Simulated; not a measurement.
# CH5 (doublet): trial inputs and their diagnosis at distance C1–H5 along a hydrogen transfer = 1.169 Å

2 inputs are run for CH5 (doublet) as typed; the log has to tell whether the result can be used and what must change.

Computed with an electronic-structure code, Gaussian basis. Level: the settings change from run to run.

7 further runs of the same task are left out: 7 that didn't finish.

### Step 1. The system

The geometry derives from fragments relaxed apart (PBE0/def2-TZVP) and kept rigid, so it is no stationary point. A hydrogen atom is moved between rigid fragments.

6 atoms, charge 0, spin multiplicity 2.

Atoms are counted from 1 here; the program's logs count them from 0.

Bond lengths: C1–H2 1.090 Å, C1–H3 1.090 Å, C1–H4 1.090 Å, C1–H5 1.169 Å. Angles: H2–C1–H3 109.5°, H2–C1–H4 109.5°, H2–C1–H5 109.5°, H3–C1–H4 109.5°, H3–C1–H5 109.5°, H4–C1–H5 109.5°.

### Step 2. Attempt 1

Input file in.yaml:

```yaml
crystal:
  periodic: [false, false, false]
  atoms:
    - {symbol: C, position_ang: [-0.129663, 0.000000, 0.000000]}
    - {symbol: H, position_ang: [-0.492868, 1.027301, 0.000000]}
    - {symbol: H, position_ang: [-0.492868, -0.513650, 0.889668]}
    - {symbol: H, position_ang: [-0.492868, -0.513650, -0.889669]}
    - {symbol: H, position_ang: [1.039337, 0.000000, 0.000000]}
    - {symbol: H, position_ang: [1.984337, 0.000000, 0.000000]}
basis:
  gaussian: {orbitals: STO-3G, point_charges: [{charge: 1.00, position_ang: [6.184, -0.946, 0.163]}]}
magnetization: {spin_polarized: false, initial_magnetization: 1}
correlation: {method: fic_nevpt4_sd, electrons: all, active_space: {window: {electrons: 5, orbitals: 3}, states: [{multiplicity: 2, weights: [1, 0.5, 1, 0.5]}], root: 3}}
scf: {lower_state_search: off}
```

Launch:

```sh
> dft run in.yaml --threads 1 --pin off --events-out ev --progress --plain --max-ram 2393MiB
```

Standard output:

```text
Functional definition: HF
  name "HF"
  cite "Fock, Z. Phys. 61, 126 (1930) doi:10.1007/BF01340294"
  parent pbe
  exchange = exact_x
  correlation = 0
these checks for a lower state are left out or cut short: stability, starts, cluster_reference, orbital_swaps, neighbouring_geometries, increment
142 factors; integrals over basis functions are off by at most 2.1e-8 eV
mean field evaluation 1: about -1091.9787 eV, gradient 6.5e0 eV
mean field evaluation 2: about -1092.0338 eV, gradient 6.4e0 eV
mean field evaluation 4: about -1092.4367 eV, gradient 1.1e0 eV
mean field evaluation 8: about -1092.4654 eV, gradient 2.2e-4 eV
mean field -1092.46541083 eV, -40.1473633483 hartree, gradient 2.9e-6 eV, S^2 0.750000; 0 other end points of the search recorded, 0 dependent functions left out
reference -1092.46541083 eV, -40.1473633483 hartree; 6, 5 occupied and 4, 5 virtual orbitals, 142 factors
Error: 4 states are sought, and the space of determinants holds 3 states of this symmetry and spin
```

It took 0.06 s on 1 thread of Intel Xeon 6975P-C, shared host.

What is wrong: The run stopped with an error. It says: «4 states are sought, and the space of determinants holds 3 states of this symmetry and spin». Cure: ask for fewer states or enlarge the space.

### Step 3. Attempt 2

Input file in.yaml:

```yaml
crystal:
  periodic: [false, false, false]
  atoms:
    - {symbol: C, position_ang: [-0.129663, 0.000000, 0.000000]}
    - {symbol: H, position_ang: [-0.492868, 1.027301, 0.000000]}
    - {symbol: H, position_ang: [-0.492868, -0.513650, 0.889668]}
    - {symbol: H, position_ang: [-0.492868, -0.513650, -0.889669]}
    - {symbol: H, position_ang: [1.039337, 0.000000, 0.000000]}
    - {symbol: H, position_ang: [1.984337, 0.000000, 0.000000]}
basis:
  gaussian: {orbitals: cc-pVDZ}
magnetization: {spin_polarized: false, initial_magnetization: 2}
correlation: {method: bccd, electrons: all, diis_vectors: 4}
output: {forces: true}
```

The command is unchanged.

Standard output:

```text
Error: a molecule whose nuclei and cores have a total charge of 11 cannot have a net charge of 0 together with 2 unpaired electrons
```

Wall time 0.03 s (1 thread of Intel Xeon 6975P-C, shared host).

What is wrong: The run was refused. The number of unpaired electrons doesn't fit the electron count. To mend it, make charge and initial_magnetization agree.

### Step 4. How the runs ended

```
attempt                   level                ended                                                                                        cause    time
      1  NEVPT4(SD)(5,3)/STO-3G  stopped by an error  4 states are sought, and the space of determinants holds 3 states of this symmetry and spin  0.06 s
      2    BCCD on ROHF/cc-pVDZ              refused                              the number of unpaired electrons doesn't fit the electron count  0.03 s
```

1 stopped by an error, 1 refused.
